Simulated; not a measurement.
## Band gap of CsCl-type CsI: levels of theory against measurement

Reference value: 6.2 eV (measured, temperature not stated, no zero-point or thermal correction; as tabulated in Aguado et al. (1998), arXiv:cond-mat/9809176).

### Question
Which of these levels comes closest to the reference?
(A) G0W0@LDA+SOC
(B) LDA+SOC
(C) r²SCAN+SOC
(D) PBEsol+SOC

### Answer
A, G0W0@LDA+SOC

| level (code) | value (eV) | difference (eV) |
|---|---|---|
| LDA+SOC | 3.28 (direct) | -2.92 |
| PBEsol+SOC | 3.47 (direct) | -2.73 |
| r²SCAN+SOC | 4.38 (direct) | -1.82 |
| G0W0@LDA+SOC | 5.47 ± 0.002 | -0.73 |

The best agreement in this table is that of G0W0@LDA+SOC (-0.73 eV). Farthest off: LDA+SOC (-2.92 eV). Of these only G0W0@LDA+SOC lands within 1 eV. All 4 levels lie below the reference.

Density-functional values are differences of (generalised) Kohn–Sham levels of a static lattice; semilocal ones lie below quasiparticle gaps as a rule. Measured values hold zero-point and thermal shifts unless a correction is named.  A ± on a computed value is a rough bar: the spread of its extrapolation, a floor set from checks against published values, or a statistical error. Values are at the measured cell. Cutoffs differ between the levels. The program's density-functional and Hartree–Fock values are scalar-relativistic unless marked +SOC, with PAW data made under PBE.

Differences are worked out from the printed values.
